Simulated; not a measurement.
# AlSiH₃ (triplet): PBE, r2SCAN, PBE0, B3LYP over vertical spin and charge gaps and displaced geometries, cc-pVDZ, part 2 of 3

Gaussian basis; cc-pVDZ, all electrons in the functionals. The steps go on from the part before.

**15. r2SCAN, displaced geometry v2**

Contents of in.yaml:

```yaml
crystal:
  periodic: [false, false, false]
  atoms:
    - {symbol: Si, position_ang: [0.080077, 0.049346, 1.126440]}
    - {symbol: Al, position_ang: [-0.084797, -0.094662, -1.240622]}
    - {symbol: H, position_ang: [-0.008176, 1.243515, 1.990085]}
    - {symbol: H, position_ang: [0.074932, -1.235391, 2.019911]}
    - {symbol: H, position_ang: [-0.028126, 1.150872, -2.187221]}
basis:
  gaussian: {orbitals: cc-pVDZ}
magnetization: {spin_polarized: true, initial_magnetization: 2}
hamiltonian: {xc: {name: r2SCAN}}
output: {forces: true}
```

On the command line:

```console
$ dft run in.yaml --threads 1 --pin off --events-out ev --progress --plain --max-ram 2393MiB
```

The program printed:

```text
Functional definition: r2SCAN
  name "r2SCAN"
  cite "Furness, Kaplan, Ning, Perdew & Sun, J. Phys. Chem. Lett. 11, 8208 (2020) doi:10.1021/acs.jpclett.0c02405"
  cite "Furness, Kaplan, Ning, Perdew & Sun, J. Phys. Chem. Lett. 11, 9248 (2020) doi:10.1021/acs.jpclett.0c03077"
  parent r2scan
  parameter k0 = 0.174
  parameter k1 = 0.065
  parameter a1 = 4.9479
  exchange = r2scan_x(k0 = k0, k1 = k1, a1 = a1)
  correlation = r2scan_c
665 factors; their error is unknown
mean field evaluation 1: about -14518.3768 eV, gradient 8.6e0 eV
mean field evaluation 2: about -14518.5793 eV, gradient 7.2e0 eV
mean field evaluation 4: about -14519.1799 eV, gradient 3.8e-1 eV
mean field evaluation 8: about -14519.1565 eV, gradient 5.6e-2 eV
mean field evaluation 16: about -14519.1565 eV, gradient 3.5e-5 eV
mean field -14519.15651178 eV, -533.5691603703 hartree, gradient 3.5e-5 eV, S^2 2.008933; 0 other end points of the search recorded, 0 dependent functions left out
the calculation of the forces begins
reference -14519.15652640 eV, -533.5691609074 hartree; 16, 14 occupied and 35, 37 virtual orbitals, 665 factors
Total energy: -14519.15652640 eV, -533.5691609074 hartree
Atom 0 at     0.080077     0.049346     1.126440 Å, force    -0.092722    -1.082382     0.398545 eV/Å
Atom 1 at    -0.084797    -0.094662    -1.240622 Å, force     0.075421    -0.604207     0.056213 eV/Å
Atom 2 at    -0.008176     1.243515     1.990085 Å, force     0.052119     0.377203     0.340809 eV/Å
Atom 3 at     0.074932    -1.235391     2.019911 Å, force     0.001737     0.817308    -0.558646 eV/Å
Atom 4 at    -0.028126     1.150872    -2.187221 Å, force    -0.036554     0.492078    -0.236920 eV/Å
Dipole moment:    -0.018879    -0.016450     0.011487 e Å
```

Run time: 4.4 s. Hardware: 1 thread of Arm Neoverse V1, shared host.

From the report: ⟨S²⟩ of the determinant 2.009 (pure triplet: 2.00).

From charge 0, triplet: +1.5 kcal/mol.

**16. PBE0, charge 0, triplet**

Contents of in.yaml:

```yaml
crystal:
  periodic: [false, false, false]
  atoms:
    - {symbol: Si, position_ang: [0.000000, 0.049734, 1.130850]}
    - {symbol: Al, position_ang: [0.000000, -0.102648, -1.247806]}
    - {symbol: H, position_ang: [0.000000, 1.267953, 1.991081]}
    - {symbol: H, position_ang: [0.000000, -1.155684, 2.002693]}
    - {symbol: H, position_ang: [0.000000, 1.249712, -2.101556]}
basis:
  gaussian: {orbitals: cc-pVDZ}
magnetization: {spin_polarized: true, initial_magnetization: 2}
hamiltonian: {xc: {name: PBE0}}
output: {orbitals: {seedname: orbitals}}
```

Launched as before.

The program printed, shortened:

```text
Functional definition: PBE0
  name "PBE0"
  cite "Adamo & Barone, J. Chem. Phys. 110, 6158 (1999) doi:10.1063/1.478522"
  cite "Perdew, Burke & Ernzerhof, Phys. Rev. Lett. 77, 3865 (1996) doi:10.1103/PhysRevLett.77.3865"
  parent pbe
[...]
493 factors; integrals over basis functions are off by at most 1.3e-3 eV
[...]
mean field -14514.24912802 eV, -533.3888173432 hartree, gradient 5.7e-5 eV, S^2 2.005864; 0 other end points of the search recorded, 0 dependent functions left out
reference -14514.24915812 eV, -533.3888184497 hartree; 16, 14 occupied and 35, 37 virtual orbitals, 493 factors
Total energy: -14514.24915812 eV, -533.3888184497 hartree
```

It took 2.5 s on 1 thread of Arm Neoverse V1, shared host.

From the report: ⟨S²⟩ of the determinant 2.006 (pure triplet: 2.00).

**17. PBE0, charge 0, singlet**

in.yaml, as its differences from that of step 16:

```diff
@@ -10,4 +10,4 @@
   gaussian: {orbitals: cc-pVDZ}
-magnetization: {spin_polarized: true, initial_magnetization: 2}
+magnetization: {spin_polarized: true, initial_magnetization: 0}
 hamiltonian: {xc: {name: PBE0}}
-output: {orbitals: {seedname: orbitals}}
+output: {forces: true, orbitals: {seedname: orbitals}}
```

Same command.

The program printed:

```text
Functional definition: PBE0
  name "PBE0"
  cite "Adamo & Barone, J. Chem. Phys. 110, 6158 (1999) doi:10.1063/1.478522"
  cite "Perdew, Burke & Ernzerhof, Phys. Rev. Lett. 77, 3865 (1996) doi:10.1103/PhysRevLett.77.3865"
  parent pbe
  parameter a = 0.25
  parameter kappa = 0.804
  parameter beta = 0.06672455060314922
  exchange = (1 - a)*pbe_x(kappa = kappa, mu = beta*pi^2/3) + a*exact_x
  correlation = pbe_c(beta = beta)
493 factors; integrals over basis functions are off by at most 1.3e-3 eV
mean field evaluation 1: about -14510.7517 eV, gradient 1.4e1 eV
mean field evaluation 2: about -14504.1770 eV, gradient 2.5e1 eV
mean field evaluation 4: about -14513.0820 eV, gradient 2.2e0 eV
mean field evaluation 8: about -14513.1848 eV, gradient 2.0e-1 eV
mean field evaluation 16: about -14513.1852 eV, gradient 1.5e-4 eV
mean field evaluation 32: about -14513.8761 eV, gradient 8.1e-1 eV
mean field evaluation 64: about -14514.1419 eV, gradient 1.4e-4 eV
mean field -14514.14191991 eV, -533.3848775179 hartree, gradient 1.8e-6 eV, S^2 1.008096; 5 other end points of the search recorded, 0 dependent functions left out
the calculation of the forces begins
reference -14514.14194903 eV, -533.3848785881 hartree; 15, 15 occupied and 36, 36 virtual orbitals, 493 factors
Total energy: -14514.14194903 eV, -533.3848785881 hartree
Atom 0 at     0.000000     0.049734     1.130850 Å, force    -0.000000    -0.027503    -0.088597 eV/Å
Atom 1 at     0.000000    -0.102648    -1.247806 Å, force     0.000000    -0.086828    -0.046081 eV/Å
Atom 2 at     0.000000     1.267953     1.991081 Å, force     0.000000     0.200285     0.090026 eV/Å
Atom 3 at     0.000000    -1.155684     2.002693 Å, force    -0.000000    -0.181585     0.107624 eV/Å
Atom 4 at     0.000000     1.249712    -2.101556 Å, force    -0.000000     0.095630    -0.062972 eV/Å
Dipole moment:    -0.000000    -0.059891    -0.013474 e Å
```

Run time: 9 s. Hardware: 1 thread of Arm Neoverse V1, shared host.

From the report: ⟨S²⟩ of the determinant 1.008 (pure singlet: 0.00). The determinant of PBE0 (⟨S²⟩ 1.01) is far from a pure spin state, so its energy mixes those of several spin states; that is harmless only where they are near-degenerate.

From charge 0, triplet: +2.5 kcal/mol.

**18. PBE0, charge 0, quintet**

in.yaml, as its differences from that of step 17:

```diff
@@ -10,3 +10,3 @@
   gaussian: {orbitals: cc-pVDZ}
-magnetization: {spin_polarized: true, initial_magnetization: 0}
+magnetization: {spin_polarized: true, initial_magnetization: 4}
 hamiltonian: {xc: {name: PBE0}}
```

Same command.

The program printed:

```text
Functional definition: PBE0
  name "PBE0"
  cite "Adamo & Barone, J. Chem. Phys. 110, 6158 (1999) doi:10.1063/1.478522"
  cite "Perdew, Burke & Ernzerhof, Phys. Rev. Lett. 77, 3865 (1996) doi:10.1103/PhysRevLett.77.3865"
  parent pbe
  parameter a = 0.25
  parameter kappa = 0.804
  parameter beta = 0.06672455060314922
  exchange = (1 - a)*pbe_x(kappa = kappa, mu = beta*pi^2/3) + a*exact_x
  correlation = pbe_c(beta = beta)
493 factors; integrals over basis functions are off by at most 1.3e-3 eV
mean field evaluation 1: about -14509.2933 eV, gradient 4.8e0 eV
mean field evaluation 2: about -14509.5085 eV, gradient 2.4e0 eV
mean field evaluation 4: about -14509.5776 eV, gradient 4.6e-1 eV
mean field evaluation 8: about -14509.6524 eV, gradient 4.8e-2 eV
mean field evaluation 16: about -14509.6525 eV, gradient 1.5e-4 eV
mean field -14509.65245282 eV, -533.2198926453 hartree, gradient 3.8e-5 eV, S^2 6.007511; 2 other end points of the search recorded, 0 dependent functions left out
the calculation of the forces begins
reference -14509.65248358 eV, -533.2198937759 hartree; 17, 13 occupied and 34, 38 virtual orbitals, 493 factors
Total energy: -14509.65248358 eV, -533.2198937759 hartree
Atom 0 at     0.000000     0.049734     1.130850 Å, force    -0.000000     1.021492     2.685957 eV/Å
Atom 1 at     0.000000    -0.102648    -1.247806 Å, force     0.000000    -1.909969    -2.109889 eV/Å
Atom 2 at     0.000000     1.267953     1.991081 Å, force     0.000000     0.334916    -0.201369 eV/Å
Atom 3 at     0.000000    -1.155684     2.002693 Å, force    -0.000000    -0.539341    -0.499614 eV/Å
Atom 4 at     0.000000     1.249712    -2.101556 Å, force    -0.000000     1.092902     0.124914 eV/Å
Dipole moment:    -0.000000     0.125824     0.313284 e Å
```

Run time: 2.8 s. Hardware: 1 thread of Arm Neoverse V1, shared host.

From the report: ⟨S²⟩ of the determinant 6.008 (pure quintet: 6.00).

From charge 0, triplet: +106.0 kcal/mol.

**19. PBE0, charge 1, doublet**

in.yaml, as its differences from that of step 18:

```diff
@@ -10,3 +10,4 @@
   gaussian: {orbitals: cc-pVDZ}
-magnetization: {spin_polarized: true, initial_magnetization: 4}
+total_charge: 1
+magnetization: {spin_polarized: true, initial_magnetization: 1}
 hamiltonian: {xc: {name: PBE0}}
```

Same command.

The program printed:

```text
Functional definition: PBE0
  name "PBE0"
  cite "Adamo & Barone, J. Chem. Phys. 110, 6158 (1999) doi:10.1063/1.478522"
  cite "Perdew, Burke & Ernzerhof, Phys. Rev. Lett. 77, 3865 (1996) doi:10.1103/PhysRevLett.77.3865"
  parent pbe
  parameter a = 0.25
  parameter kappa = 0.804
  parameter beta = 0.06672455060314922
  exchange = (1 - a)*pbe_x(kappa = kappa, mu = beta*pi^2/3) + a*exact_x
  correlation = pbe_c(beta = beta)
493 factors; integrals over basis functions are off by at most 1.3e-3 eV
mean field evaluation 1: about -14504.4034 eV, gradient 1.3e1 eV
mean field evaluation 2: about -14503.5518 eV, gradient 1.6e1 eV
mean field evaluation 4: about -14506.4501 eV, gradient 4.0e-1 eV
mean field evaluation 8: about -14506.5070 eV, gradient 5.0e-2 eV
mean field evaluation 16: about -14506.5071 eV, gradient 4.0e-4 eV
mean field evaluation 32: about -14506.1741 eV, gradient 1.8e-2 eV
mean field -14506.50707482 eV, -533.1043021359 hartree, gradient 8.0e-6 eV, S^2 0.756398; 4 other end points of the search recorded, 0 dependent functions left out
the calculation of the forces begins
reference -14506.50710501 eV, -533.1043032456 hartree; 15, 14 occupied and 36, 37 virtual orbitals, 493 factors
Total energy: -14506.50710501 eV, -533.1043032456 hartree
Atom 0 at     0.000000     0.049734     1.130850 Å, force    -0.000000    -1.152766     0.382050 eV/Å
Atom 1 at     0.000000    -0.102648    -1.247806 Å, force     0.000000     1.613105     0.962945 eV/Å
Atom 2 at     0.000000     1.267953     1.991081 Å, force    -0.000000     0.390572    -0.513892 eV/Å
Atom 3 at     0.000000    -1.155684     2.002693 Å, force     0.000000    -0.158715    -0.153038 eV/Å
Atom 4 at     0.000000     1.249712    -2.101556 Å, force    -0.000000    -0.692196    -0.678065 eV/Å
Dipole moment:    -0.000000    -0.328576    -0.677044 e Å
```

Run time: 6 s. Hardware: 1 thread of Arm Neoverse V1, shared host.

From the report: ⟨S²⟩ of the determinant 0.756 (pure doublet: 0.75).

From charge 0, triplet: +178.5 kcal/mol.

**20. PBE0, charge 1, quartet**

in.yaml, as its differences from that of step 19:

```diff
@@ -11,3 +11,3 @@
 total_charge: 1
-magnetization: {spin_polarized: true, initial_magnetization: 1}
+magnetization: {spin_polarized: true, initial_magnetization: 3}
 hamiltonian: {xc: {name: PBE0}}
```

Same command.

The program printed:

```text
Functional definition: PBE0
  name "PBE0"
  cite "Adamo & Barone, J. Chem. Phys. 110, 6158 (1999) doi:10.1063/1.478522"
  cite "Perdew, Burke & Ernzerhof, Phys. Rev. Lett. 77, 3865 (1996) doi:10.1103/PhysRevLett.77.3865"
  parent pbe
  parameter a = 0.25
  parameter kappa = 0.804
  parameter beta = 0.06672455060314922
  exchange = (1 - a)*pbe_x(kappa = kappa, mu = beta*pi^2/3) + a*exact_x
  correlation = pbe_c(beta = beta)
493 factors; integrals over basis functions are off by at most 1.3e-3 eV
mean field evaluation 1: about -14502.4324 eV, gradient 1.2e1 eV
mean field evaluation 2: about -14501.8148 eV, gradient 1.3e1 eV
mean field evaluation 4: about -14504.1043 eV, gradient 6.8e-1 eV
mean field evaluation 8: about -14504.1785 eV, gradient 3.3e-2 eV
mean field evaluation 16: about -14504.1786 eV, gradient 1.2e-4 eV
mean field -14504.17862335 eV, -533.0187331226 hartree, gradient 3.3e-5 eV, S^2 3.759711; 0 other end points of the search recorded, 0 dependent functions left out
the calculation of the forces begins
reference -14504.17865429 eV, -533.0187342596 hartree; 16, 13 occupied and 35, 38 virtual orbitals, 493 factors
Total energy: -14504.17865429 eV, -533.0187342596 hartree
Atom 0 at     0.000000     0.049734     1.130850 Å, force    -0.000000     1.071967     2.069622 eV/Å
Atom 1 at     0.000000    -0.102648    -1.247806 Å, force     0.000000    -1.881542    -1.227942 eV/Å
Atom 2 at     0.000000     1.267953     1.991081 Å, force     0.000000     0.428002    -0.347588 eV/Å
Atom 3 at     0.000000    -1.155684     2.002693 Å, force    -0.000000    -0.738917    -0.584873 eV/Å
Atom 4 at     0.000000     1.249712    -2.101556 Å, force    -0.000000     1.120490     0.090780 eV/Å
Dipole moment:    -0.000000     0.070256    -0.263007 e Å
```

Wall time 2.4 s (1 thread of Arm Neoverse V1, shared host).

From the report: ⟨S²⟩ of the determinant 3.760 (pure quartet: 3.75).

From charge 0, triplet: +232.2 kcal/mol.

**21. PBE0, displaced geometry v1**

Contents of in.yaml:

```yaml
crystal:
  periodic: [false, false, false]
  atoms:
    - {symbol: Si, position_ang: [0.002236, 0.056884, 1.138688]}
    - {symbol: Al, position_ang: [0.001402, -0.111641, -1.251121]}
    - {symbol: H, position_ang: [0.049366, 1.318270, 1.945153]}
    - {symbol: H, position_ang: [-0.053410, -1.168181, 1.986567]}
    - {symbol: H, position_ang: [-0.095795, 1.253394, -2.169171]}
basis:
  gaussian: {orbitals: cc-pVDZ}
magnetization: {spin_polarized: true, initial_magnetization: 2}
hamiltonian: {xc: {name: PBE0}}
output: {orbitals: {seedname: orbitals}}
```

Launched as before.

The program printed, shortened:

```text
Functional definition: PBE0
  name "PBE0"
  cite "Adamo & Barone, J. Chem. Phys. 110, 6158 (1999) doi:10.1063/1.478522"
  cite "Perdew, Burke & Ernzerhof, Phys. Rev. Lett. 77, 3865 (1996) doi:10.1103/PhysRevLett.77.3865"
  parent pbe
[...]
493 factors; integrals over basis functions are off by at most 1.3e-3 eV
[...]
mean field -14514.23369434 eV, -533.3882501661 hartree, gradient 7.2e-5 eV, S^2 2.005995; 0 other end points of the search recorded, 0 dependent functions left out
reference -14514.23372414 eV, -533.3882512611 hartree; 16, 14 occupied and 35, 37 virtual orbitals, 493 factors
Total energy: -14514.23372414 eV, -533.3882512611 hartree
```

Run time: 1.9 s. Hardware: 1 thread of Arm Neoverse V1, shared host.

From the report: ⟨S²⟩ of the determinant 2.006 (pure triplet: 2.00).

From charge 0, triplet: +0.4 kcal/mol.

**22. PBE0, displaced geometry v2**

Contents of in.yaml:

```yaml
crystal:
  periodic: [false, false, false]
  atoms:
    - {symbol: Si, position_ang: [0.080077, 0.049346, 1.126440]}
    - {symbol: Al, position_ang: [-0.084797, -0.094662, -1.240622]}
    - {symbol: H, position_ang: [-0.008176, 1.243515, 1.990085]}
    - {symbol: H, position_ang: [0.074932, -1.235391, 2.019911]}
    - {symbol: H, position_ang: [-0.028126, 1.150872, -2.187221]}
basis:
  gaussian: {orbitals: cc-pVDZ}
magnetization: {spin_polarized: true, initial_magnetization: 2}
hamiltonian: {xc: {name: PBE0}}
output: {forces: true, orbitals: {seedname: orbitals}}
```

Launched as before.

The program printed:

```text
Functional definition: PBE0
  name "PBE0"
  cite "Adamo & Barone, J. Chem. Phys. 110, 6158 (1999) doi:10.1063/1.478522"
  cite "Perdew, Burke & Ernzerhof, Phys. Rev. Lett. 77, 3865 (1996) doi:10.1103/PhysRevLett.77.3865"
  parent pbe
  parameter a = 0.25
  parameter kappa = 0.804
  parameter beta = 0.06672455060314922
  exchange = (1 - a)*pbe_x(kappa = kappa, mu = beta*pi^2/3) + a*exact_x
  correlation = pbe_c(beta = beta)
494 factors; integrals over basis functions are off by at most 1.3e-3 eV
mean field evaluation 1: about -14513.5744 eV, gradient 7.1e0 eV
mean field evaluation 2: about -14513.9440 eV, gradient 4.1e0 eV
mean field evaluation 4: about -14514.1338 eV, gradient 2.1e-1 eV
mean field evaluation 8: about -14514.1827 eV, gradient 3.3e-2 eV
mean field evaluation 16: about -14514.1827 eV, gradient 6.2e-5 eV
mean field -14514.18271591 eV, -533.3863767433 hartree, gradient 6.2e-5 eV, S^2 2.006081; 0 other end points of the search recorded, 0 dependent functions left out
the calculation of the forces begins
reference -14514.18274655 eV, -533.3863778692 hartree; 16, 14 occupied and 35, 37 virtual orbitals, 494 factors
Total energy: -14514.18274655 eV, -533.3863778692 hartree
Atom 0 at     0.080077     0.049346     1.126440 Å, force    -0.088549    -1.096790     0.382489 eV/Å
Atom 1 at    -0.084797    -0.094662    -1.240622 Å, force     0.072607    -0.620725     0.111271 eV/Å
Atom 2 at    -0.008176     1.243515     1.990085 Å, force     0.048428     0.385013     0.331640 eV/Å
Atom 3 at     0.074932    -1.235391     2.019911 Å, force     0.001238     0.819542    -0.571378 eV/Å
Atom 4 at    -0.028126     1.150872    -2.187221 Å, force    -0.033723     0.512960    -0.254023 eV/Å
Dipole moment:    -0.019689    -0.010465     0.006761 e Å
```

Wall time 2.5 s (1 thread of Arm Neoverse V1, shared host).

From the report: ⟨S²⟩ of the determinant 2.006 (pure triplet: 2.00).

From charge 0, triplet: +1.5 kcal/mol.

**23. B3LYP, charge 0, triplet**

Contents of in.yaml:

```yaml
crystal:
  periodic: [false, false, false]
  atoms:
    - {symbol: Si, position_ang: [0.000000, 0.049734, 1.130850]}
    - {symbol: Al, position_ang: [0.000000, -0.102648, -1.247806]}
    - {symbol: H, position_ang: [0.000000, 1.267953, 1.991081]}
    - {symbol: H, position_ang: [0.000000, -1.155684, 2.002693]}
    - {symbol: H, position_ang: [0.000000, 1.249712, -2.101556]}
basis:
  gaussian: {orbitals: cc-pVDZ}
magnetization: {spin_polarized: true, initial_magnetization: 2}
hamiltonian: {xc: {name: B3LYP}}
```

The command is unchanged.

The program printed, shortened:

```text
Functional definition: B3LYP
  name "B3LYP"
  cite "Stephens, Devlin, Chabalowski & Frisch, J. Phys. Chem. 98, 11623 (1994) doi:10.1021/j100096a001"
  cite "Becke, Phys. Rev. A 38, 3098 (1988) doi:10.1103/PhysRevA.38.3098"
  cite "Lee, Yang & Parr, Phys. Rev. B 37, 785 (1988) doi:10.1103/PhysRevB.37.785"
  cite "Vosko, Wilk & Nusair, Can. J. Phys. 58, 1200 (1980) doi:10.1139/p80-159"
[...]
493 factors; integrals over basis functions are off by at most 1.3e-3 eV
[...]
mean field -14521.83658994 eV, -533.6676514261 hartree, gradient 8.8e-5 eV, S^2 2.004202; 0 other end points of the search recorded, 0 dependent functions left out
reference -14521.83682660 eV, -533.6676601229 hartree; 16, 14 occupied and 35, 37 virtual orbitals, 493 factors
Total energy: -14521.83682660 eV, -533.6676601229 hartree
```

Wall time 1.9 s (1 thread of Arm Neoverse V1, shared host).

From the report: ⟨S²⟩ of the determinant 2.004 (pure triplet: 2.00).

**24. B3LYP, charge 0, singlet**

in.yaml, as its differences from that of step 23:

```diff
@@ -10,3 +10,3 @@
   gaussian: {orbitals: cc-pVDZ}
-magnetization: {spin_polarized: true, initial_magnetization: 2}
+magnetization: {spin_polarized: true, initial_magnetization: 0}
 hamiltonian: {xc: {name: B3LYP}}
```

Launched as before.

The program printed, shortened:

```text
Functional definition: B3LYP
  name "B3LYP"
  cite "Stephens, Devlin, Chabalowski & Frisch, J. Phys. Chem. 98, 11623 (1994) doi:10.1021/j100096a001"
  cite "Becke, Phys. Rev. A 38, 3098 (1988) doi:10.1103/PhysRevA.38.3098"
  cite "Lee, Yang & Parr, Phys. Rev. B 37, 785 (1988) doi:10.1103/PhysRevB.37.785"
  cite "Vosko, Wilk & Nusair, Can. J. Phys. 58, 1200 (1980) doi:10.1139/p80-159"
[...]
493 factors; integrals over basis functions are off by at most 1.3e-3 eV
[...]
mean field -14521.75091255 eV, -533.6645028400 hartree, gradient 1.4e-5 eV, S^2 1.005937; 6 other end points of the search recorded, 0 dependent functions left out
reference -14521.75114864 eV, -533.6645115161 hartree; 15, 15 occupied and 36, 36 virtual orbitals, 493 factors
Total energy: -14521.75114864 eV, -533.6645115161 hartree
```

Run time: 9 s. Hardware: 1 thread of Arm Neoverse V1, shared host.

From the report: ⟨S²⟩ of the determinant 1.006 (pure singlet: 0.00). The determinant of B3LYP (⟨S²⟩ 1.01) is far from a pure spin state, so its energy mixes those of several spin states; that is harmless only where they are near-degenerate.

From charge 0, triplet: +2.0 kcal/mol.

**25. B3LYP, charge 0, quintet**

in.yaml, as its differences from that of step 24:

```diff
@@ -10,3 +10,3 @@
   gaussian: {orbitals: cc-pVDZ}
-magnetization: {spin_polarized: true, initial_magnetization: 0}
+magnetization: {spin_polarized: true, initial_magnetization: 4}
 hamiltonian: {xc: {name: B3LYP}}
```

The command is unchanged.

The program printed, shortened:

```text
Functional definition: B3LYP
  name "B3LYP"
  cite "Stephens, Devlin, Chabalowski & Frisch, J. Phys. Chem. 98, 11623 (1994) doi:10.1021/j100096a001"
  cite "Becke, Phys. Rev. A 38, 3098 (1988) doi:10.1103/PhysRevA.38.3098"
  cite "Lee, Yang & Parr, Phys. Rev. B 37, 785 (1988) doi:10.1103/PhysRevB.37.785"
  cite "Vosko, Wilk & Nusair, Can. J. Phys. 58, 1200 (1980) doi:10.1139/p80-159"
[...]
493 factors; integrals over basis functions are off by at most 1.3e-3 eV
[...]
mean field -14517.06048588 eV, -533.4921328390 hartree, gradient 6.4e-5 eV, S^2 6.006292; 2 other end points of the search recorded, 0 dependent functions left out
reference -14517.06072279 eV, -533.4921415452 hartree; 17, 13 occupied and 34, 38 virtual orbitals, 493 factors
Total energy: -14517.06072279 eV, -533.4921415452 hartree
```

Wall time 2.2 s (1 thread of Arm Neoverse V1, shared host).

From the report: ⟨S²⟩ of the determinant 6.006 (pure quintet: 6.00).

From charge 0, triplet: +110.1 kcal/mol.

[end of part 2 of 3]
